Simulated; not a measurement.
**Data sheet: TiAl (DFT)**

TiAl:
```
TiAl
1.0
    2.82160     0.00000     0.00000
    0.00000     2.82160     0.00000
    0.00000     0.00000     4.07720
Ti Al
1 1
Direct
  0.50000   0.50000   0.50000
  0.00000   0.00000   0.00000
```

Space group P4/mmm (No. 123), L1₀ or tetragonal B2; conventional cell a = b = 2.8216 Å, c = 4.0772 Å, α = β = γ = 90.00°.

Method: PBE (plane waves, PAW). The cell and atoms are relaxed at this level. Other levels are named where they apply.

**Cell and energy**

```yaml
volume_per_atom: 16.23 Å³
density: 3.83 g/cm³
Formation energy from the elements (no fitted shifts): -0.40 eV/atom
```

**Electronic structure**

```yaml
electronic_character: metallic (no gap)
Density of states at the Fermi level: 0.90 states/eV per atom (mean over ±0.08 eV)
```

**Mechanics**

```yaml
Bulk modulus (Birch–Murnaghan fit): 114 GPa
Pressure derivative B′: 3.9
```

Measured values beside these (the calculation is for a static lattice, so differences also hold thermal and zero-point effects unless the basis says static lattice):

```tsv
quantity	measured	PBE	basis and source
c (Å)	4.077	4.077	temperature not stated; as given in Rajendra R. Zope, Y. Mishin, Physical review. B, Condensed matter (2003), arXiv:cond-mat/0306298
ΔH_f (eV/atom)	-0.38	-0.40	temperature not stated; as given in Rajendra R. Zope, Y. Mishin, Physical review. B, Condensed matter (2003), arXiv:cond-mat/0306298
```

The cell was relaxed with PBE under the symmetry of its start. The run is not spin-polarised. Axis ratios of metals converge slowly with the k-mesh, so a and c are less sure than the volume. The references are the lowest solids computed at this level, not always the standard phases.

Potentials: the earlier of the program's two PAW sets.
